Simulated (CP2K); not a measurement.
**C2H2F2 (vinylidene fluoride): r2SCAN/aug-cc-pVDZ**

What is the energy change on altering one bond length of C2H2F2 (vinylidene fluoride) at r2SCAN/aug-cc-pVDZ? 

Program for the calculation: CP2K 2026.2.

**Measured values to compare with.**

NIST CCCBDB quotes, for the gas: dipole moment 1.38 D.

The runs below are set against these values where they give the same quantity.

**1. The system as given**

C2H2F2 has 6 atoms, charge 0, and is taken as a singlet. As SMILES, `C=C(F)F`. The shape is that of a PBE0-D4/def2-TZVP optimisation.

Bond lengths: C1–C2 1.315 Å, C2–F3 1.313 Å, C2–F4 1.313 Å, C1–H5 1.079 Å, C1–H6 1.079 Å. Angles: C1–C2–F3 125.2°, C1–C2–F4 125.2°, F3–C2–F4 109.6°, C2–C1–H5 119.7°, C2–C1–H6 119.7°, H5–C1–H6 120.6°.

**2. The energy at r2SCAN/aug-cc-pVDZ**

File run.inp:

```
&GLOBAL
 PROJECT run
 RUN_TYPE ENERGY
 PRINT_LEVEL MEDIUM
&END

&FORCE_EVAL
 METHOD QUICKSTEP
 &DFT
  BASIS_SET_FILE_NAME ./aug_cc_pvdz.basis
  POTENTIAL_FILE_NAME POTENTIAL
  &QS
   METHOD GAPW
   EPS_DEFAULT 1.0E-10
  &END
  &MGRID
   CUTOFF 280
   REL_CUTOFF 50
   NGRIDS 4
  &END
  &POISSON
   PERIODIC NONE
   POISSON_SOLVER MULTIPOLE
  &END
  &SCF
   SCF_GUESS ATOMIC
   EPS_SCF 1.0E-07
   MAX_SCF 80
   ADDED_MOS 5
   &DIAGONALIZATION
    ALGORITHM STANDARD
   &END
   &MIXING
    METHOD DIRECT_P_MIXING
    ALPHA 0.4
   &END
  &END
  &XC
   &XC_FUNCTIONAL
    &MGGA_X_R2SCAN
    &END
    &MGGA_C_R2SCAN
    &END
   &END
  &END
  &PRINT
   &MOMENTS
    PERIODIC F
    REFERENCE COM
    MAX_MOMENT 1
   &END
   &MO ON
    ENERGIES T
    OCCUPATION_NUMBERS T
    NDIGITS 6
    &EACH
     QS_SCF 0
    &END
    ADD_LAST NUMERIC
   &END
   &LOWDIN ON
   &END
   &HIRSHFELD OFF
   &END
  &END
 &END
 &SUBSYS
  &CELL
   ABC 10.3 11.3 11.7
   PERIODIC NONE
  &END
  &COORD
   SCALED T
   C    0.48323301   0.54775664   0.44837607
   C    0.50467961   0.47115487   0.53081197
   F    0.45032039   0.47389823   0.63230769
   F    0.58372816   0.38022566   0.52422222
   H    0.53275728   0.53798673   0.36769231
   H    0.41627184   0.61977434   0.46206838
  &END
  &KIND C
   BASIS_SET aug-cc-pVDZ
   POTENTIAL ALL
   LEBEDEV_GRID 194
   RADIAL_GRID 100
  &END
  &KIND F
   BASIS_SET aug-cc-pVDZ
   POTENTIAL ALL
   LEBEDEV_GRID 194
   RADIAL_GRID 100
  &END
  &KIND H
   BASIS_SET aug-cc-pVDZ
   POTENTIAL ALL
   LEBEDEV_GRID 194
   RADIAL_GRID 100
  &END
 &END
&END
```

On the command line:

```console
OMP_NUM_THREADS=1 cp2k.psmp run.inp > run.out
```

Log:

```text
CP2K| version string:                                       CP2K version 2026.2
[...]
 GLOBAL| Method name                                                        CP2K
[...]
 GLOBAL| Run type                                                         ENERGY
[...]
 DFT| Spin restricted Kohn-Sham (RKS) calculation                            RKS
 DFT| Multiplicity                                                             1
[...]
 DFT| Charge                                                                   0
[...]
 FUNCTIONAL| MGGA_X_R2SCAN:
[...]
 FUNCTIONAL| MGGA_C_R2SCAN:
[...]
 QS| Method:                                                                GAPW
[...]
 QS| Density cutoff [a.u.]:                                                140.0
[...]
 QS| Relative density cutoff [a.u.]:                                        25.0
[...]
                             - Atoms:                                          6
[...]
                             - Spherical basis functions:                    110
[...]
 Number of electrons:                                                         32
[...]
     1 P_Mix/Diag. 0.40E+00    2.1     0.89266586      -277.6179362081 -2.78E+02
[...]
    16 DIIS/Diag.  0.69E-07    2.2     0.00000010      -276.9730884471 -1.14E-13
  *** SCF run converged in    16 steps ***
[...]
  Overlap energy of the core charge distribution:               0.00000931008333
  Self energy of the core charge distribution:               -270.17322052543756
  Core Hamiltonian energy:                                    -23.11382708800582
  Hartree energy:                                              64.35948963887797
  Exchange-correlation energy:                                -11.28702499527802
[...]
                     Mulliken Population Analysis
 #  Atom  Element  Kind  Atomic population                           Net charge
       1     C        1          5.593608                              0.406392
       2     C        1          4.864975                              1.135025
       3     F        2          9.422447                             -0.422447
       4     F        2          9.422359                             -0.422359
       5     H        3          1.348362                             -0.348362
       6     H        3          1.348250                             -0.348250
 # Total charge                             32.000000                 -0.000000
[...]
  Dipole moment [Debye]
    X= -0.1909018E+00 Y=  0.7463168E+00 Z= -0.8321860E+00  Total=      1.1340043
 ENERGY| Total FORCE_EVAL ( QS ) energy [hartree]           -276.973088447069756
[...]
```

It took 37 s on 1 thread of Arm Neoverse V1, shared host; peak memory 0.76 GiB.

**3. The distorted shape**

File molecule.inp:

```
&GLOBAL
    PROJECT molecule
    RUN_TYPE ENERGY
    PRINT_LEVEL MEDIUM
&END GLOBAL

&FORCE_EVAL
    METHOD QS
    &DFT
        BASIS_SET_FILE_NAME ./aug_cc_pvdz.basis
        POTENTIAL_FILE_NAME POTENTIAL
        &QS
            METHOD GAPW
            EPS_DEFAULT 1.0E-10
        &END QS
        &MGRID
            CUTOFF 280
            REL_CUTOFF 50
            NGRIDS 4
        &END MGRID
        &POISSON
            PERIODIC NONE
            POISSON_SOLVER MULTIPOLE
        &END POISSON
        &SCF
            SCF_GUESS ATOMIC
            EPS_SCF 1.0E-07
            MAX_SCF 100
            ADDED_MOS 5
            &DIAGONALIZATION
                ALGORITHM STANDARD
            &END DIAGONALIZATION
            &MIXING
                METHOD DIRECT_P_MIXING
                ALPHA 0.4
            &END MIXING
        &END SCF
        &XC
            &XC_FUNCTIONAL
                &MGGA_X_R2SCAN
                &END MGGA_X_R2SCAN
                &MGGA_C_R2SCAN
                &END MGGA_C_R2SCAN
            &END XC_FUNCTIONAL
        &END XC
        &PRINT
            &MOMENTS
                PERIODIC F
                REFERENCE COM
                MAX_MOMENT 1
            &END MOMENTS
            &MO ON
                ENERGIES T
                OCCUPATION_NUMBERS T
                NDIGITS 6
                &EACH
                    QS_SCF 0
                &END EACH
                ADD_LAST NUMERIC
            &END MO
            &LOWDIN ON
            &END LOWDIN
            &HIRSHFELD OFF
            &END HIRSHFELD
            &MO_MOLDEN ON
                NDIGITS 8
            &END MO_MOLDEN
        &END PRINT
    &END DFT
    &SUBSYS
        &CELL
            ABC 10.3 11.3 12.1
            PERIODIC NONE
        &END CELL
        &COORD
            SCALED T
            C    0.48323301   0.54775664   0.43536215
            C    0.50467961   0.47115487   0.51507289
            F    0.43401320   0.47472124   0.64265438
            F    0.58372816   0.38022566   0.50870099
            H    0.53275728   0.53798673   0.35734562
            H    0.41627184   0.61977434   0.44860182
        &END COORD
        &KIND C
            BASIS_SET aug-cc-pVDZ
            POTENTIAL ALL
            LEBEDEV_GRID 194
            RADIAL_GRID 100
        &END KIND
        &KIND F
            BASIS_SET aug-cc-pVDZ
            POTENTIAL ALL
            LEBEDEV_GRID 194
            RADIAL_GRID 100
        &END KIND
        &KIND H
            BASIS_SET aug-cc-pVDZ
            POTENTIAL ALL
            LEBEDEV_GRID 194
            RADIAL_GRID 100
        &END KIND
    &END SUBSYS
&END FORCE_EVAL
```

On the command line:

```console
OMP_NUM_THREADS=1 cp2k.psmp molecule.inp > molecule.out
```

Log:

```text
CP2K| version string:                                       CP2K version 2026.2
[...]
 GLOBAL| Method name                                                        CP2K
[...]
 GLOBAL| Run type                                                         ENERGY
[...]
 DFT| Spin restricted Kohn-Sham (RKS) calculation                            RKS
 DFT| Multiplicity                                                             1
[...]
 DFT| Charge                                                                   0
[...]
 FUNCTIONAL| MGGA_X_R2SCAN:
[...]
 FUNCTIONAL| MGGA_C_R2SCAN:
[...]
 QS| Method:                                                                GAPW
[...]
 QS| Density cutoff [a.u.]:                                                140.0
[...]
 QS| Relative density cutoff [a.u.]:                                        25.0
[...]
                             - Atoms:                                          6
[...]
                             - Spherical basis functions:                    110
[...]
 Number of electrons:                                                         32
[...]
     1 P_Mix/Diag. 0.40E+00    2.2     0.86527328      -277.2829016960 -2.77E+02
[...]
    21 DIIS/Diag.  0.19E-07    2.4     0.00000003      -276.9215472710  5.68E-14
  *** SCF run converged in    21 steps ***
[...]
  Overlap energy of the core charge distribution:               0.00000927418008
  Self energy of the core charge distribution:               -270.17322052543756
  Core Hamiltonian energy:                                    -23.64589780425791
  Hartree energy:                                              64.94685502187599
  Exchange-correlation energy:                                -11.17929643772632
[...]
                     Mulliken Population Analysis
 #  Atom  Element  Kind  Atomic population                           Net charge
       1     C        1          5.331384                              0.668616
       2     C        1          5.247423                              0.752577
       3     F        2          9.490300                             -0.490300
       4     F        2          9.386737                             -0.386737
       5     H        3          1.298756                             -0.298756
       6     H        3          1.245399                             -0.245399
 # Total charge                             32.000000                  0.000000
[...]
  Dipole moment [Debye]
    X=  0.5374993E+00 Y=  0.9029360E+00 Z= -0.2698725E+01  Total=      2.8960865
 ENERGY| Total FORCE_EVAL ( QS ) energy [hartree]           -276.921547271016493
[...]
```

Run time: 51 s. Hardware: 1 thread of Arm Neoverse V1, shared host; peak memory 0.79 GiB.

**4. Summary of results**

Level: r2SCAN/aug-cc-pVDZ.

| quantity | value |
| --- | --- |
| first shape: total energy | -276.97309 Eh |
| first shape: dipole moment | 1.13 D |
| first shape: HOMO energy | -6.73 eV |
| first shape: LUMO energy | -0.38 eV |
| first shape: HOMO–LUMO gap | 6.35 eV |
| distorted shape: total energy | -276.92155 Eh |
| distorted shape: dipole moment | 2.90 D |
| distorted shape: HOMO energy | -7.55 eV |
| distorted shape: LUMO energy | -2.54 eV |
| distorted shape: HOMO–LUMO gap | 5.02 eV |
| energy change with the C2–F3 bond stretched from 1.313 to 1.707 Å | 1.403 eV |

What this shows: With the C2–F3 bond stretched from 1.313 to 1.707 Å the energy rises by 1.40 eV (32 kcal/mol). The first shape isn't relaxed at this level, so the change isn't measured from a minimum. The measured dipole moment is 1.38 D (NIST CCCBDB); the computed value is 0.25 D (18 %) too low.
